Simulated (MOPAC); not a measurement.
Input for MOPAC: PM3 on CH4O (SMILES CO).

```
PM3 1SCF PRECISE CHARGE=0 THREADS=1
CH4O

C      0.07010140 1     0.08514312 1    -0.29363521 1
O     -0.82491142 1    -0.33684418 1     0.73504302 1
H      0.71436758 1    -0.73207132 1    -0.62933341 1
H      0.69364046 1     0.86771405 1     0.13481247 1
H     -0.47011255 1     0.49826948 1    -1.14963247 1
H     -1.39137244 1    -1.03840352 1     0.39949525 1
```

Output:

```
*******************************************************************************
 **                                                                           **
 **                              MOPAC v23.2.5                                **
 **                                                                           **
 *******************************************************************************
 ** MOPAC's Digital Object Identifier: https://doi.org/10.5281/zenodo.6511958 **
 **                                                                           **
 ** Please cite the open-source release paper for use of this MOPAC version:  **
 ** J. E. Moussa and J. J. P. Stewart (2026)                                  **
 ** MOPAC: An open-source semiempirical molecular orbital program             **
 ** J. Open Source Softw., 11(119), 8025, https://doi.org/10.21105/joss.08025 **
 *******************************************************************************

                              PM3 CALCULATION RESULTS

 *******************************************************************************
 *  PM3        - The PM3 Hamiltonian to be used
 *
 *
 *
 *                 CHARGE ON SYSTEM = 0
 *
 *
 *
 *  PRECISE    - TIGHTER CRITERIA TO BE USED
 *  1SCF       - DO 1 SCF AND THEN STOP
 *  THREADS=1  - MULTI-THREADING NOT USED
 *  T=         - A TIME OF 172800.0 SECONDS REQUESTED
 *  DUMP=N     - RESTART FILE WRITTEN EVERY 7200.0 SECONDS REQUESTED
 *******************************************************************************
PM3 1SCF PRECISE CHARGE=0 THREADS=1
 CH4O

   ATOM   CHEMICAL          X               Y               Z
  NUMBER   SYMBOL      (ANGSTROMS)     (ANGSTROMS)     (ANGSTROMS)

     1       C          0.07010140  *   0.08514312  *  -0.29363521  *
     2       O         -0.82491142  *  -0.33684418  *   0.73504302  *
     3       H          0.71436758  *  -0.73207132  *  -0.62933341  *
     4       H          0.69364046  *   0.86771405  *   0.13481247  *
     5       H         -0.47011255  *   0.49826948  *  -1.14963247  *
     6       H         -1.39137244  *  -1.03840352  *   0.39949525  *



          CARTESIAN COORDINATES

    NO.       ATOM           X           Y           Z

     1         C          0.0701      0.0851     -0.2936
     2         O         -0.8249     -0.3368      0.7350
     3         H          0.7144     -0.7321     -0.6293
     4         H          0.6936      0.8677      0.1348
     5         H         -0.4701      0.4983     -1.1496
     6         H         -1.3914     -1.0384      0.3995

  H: (PM3): J. J. P. STEWART, J. COMP. CHEM. 10, 209 (1989).
  C: (PM3): J. J. P. STEWART, J. COMP. CHEM. 10, 209 (1989).
  O: (PM3): J. J. P. STEWART, J. COMP. CHEM. 10, 209 (1989).

           Empirical Formula: C H4 O  =     6 atoms



      MOLECULAR POINT GROUP   :   Cs


      RHF CALCULATION, NO. OF DOUBLY OCCUPIED LEVELS = 7


 -------------------------------------------------------------------------------
 PM3 1SCF PRECISE CHARGE=0 THREADS=1
 CH4O



     1SCF WAS SPECIFIED, SO BFGS WAS NOT USED
     SCF FIELD WAS ACHIEVED


                              PM3 CALCULATION
                                                       MOPAC v23.2.5 Linux




          FINAL HEAT OF FORMATION =        -50.99118 KCAL/MOL =    -213.34711 KJ/MOL


          COSMO AREA              =         66.23 SQUARE ANGSTROMS
          COSMO VOLUME            =         47.37 CUBIC ANGSTROMS

          IONIZATION POTENTIAL    =         11.210317 EV
          HOMO LUMO ENERGIES (EV) =        -11.210  3.365
          NO. OF FILLED LEVELS    =          7
          MOLECULAR WEIGHT        =         32.0420         POINT GROUP:  Cs

          MOLECULAR DIMENSIONS (Angstroms)

            Atom       Atom       Distance
            H     6    H     4     2.83736
            O     2    H     3     1.84425
            H     3    H     5     1.55909


          SCF CALCULATIONS        =          1





   ATOM   CHEMICAL          X               Y               Z
  NUMBER   SYMBOL      (ANGSTROMS)     (ANGSTROMS)     (ANGSTROMS)

     1       C          0.07010140  *   0.08514312  *  -0.29363521  *
     2       O         -0.82491142  *  -0.33684418  *   0.73504302  *
     3       H          0.71436758  *  -0.73207132  *  -0.62933341  *
     4       H          0.69364046  *   0.86771405  *   0.13481247  *
     5       H         -0.47011255  *   0.49826948  *  -1.14963247  *
     6       H         -1.39137244  *  -1.03840352  *   0.39949525  *

                             CARTESIAN COORDINATES

   1    C        0.070101400     0.085143120    -0.293635210
   2    O       -0.824911420    -0.336844180     0.735043020
   3    H        0.714367580    -0.732071320    -0.629333410
   4    H        0.693640460     0.867714050     0.134812470
   5    H       -0.470112550     0.498269480    -1.149632470
   6    H       -1.391372440    -1.038403520     0.399495250


           Empirical Formula: C H4 O  =     6 atoms



      MOLECULAR POINT GROUP   :   Cs


                  EIGENVALUES
 -37.56980 -26.63945 -17.73600 -15.37068 -15.36432 -12.52281 -11.21032   3.36538
   3.84712   4.24706   4.38289   5.55567


              NET ATOMIC CHARGES AND DIPOLE CONTRIBUTIONS

  ATOM NO.   TYPE          CHARGE      No. of ELECS.   s-Pop       p-Pop
    1          C           0.072256        3.9277     1.12619     2.80156
    2          O          -0.318063        6.3181     1.81533     4.50274
    3          H           0.010537        0.9895     0.98946
    4          H           0.041176        0.9588     0.95882
    5          H           0.010366        0.9896     0.98963
    6          H           0.183728        0.8163     0.81627
 DIPOLE           X         Y         Z       TOTAL
 POINT-CHG.     0.207    -0.213    -0.935     0.981
 HYBRID        -0.159    -0.365    -0.479     0.623
 SUM            0.048    -0.578    -1.414     1.528


          ATOMIC ORBITAL ELECTRON POPULATIONS

     Atom    s        px        py        pz
    1  C   1.12619   0.92197   0.97123   0.90836
    2  O   1.81533   1.52476   1.59136   1.38661
    3  H   0.98946
    4  H   0.95882
    5  H   0.98963
    6  H   0.81627

 **********************
 *                    *
 * JOB ENDED NORMALLY *
 *                    *
 **********************




 == MOPAC DONE ==
```

The run finished.

Cost: very roughly 0.03 core-seconds.
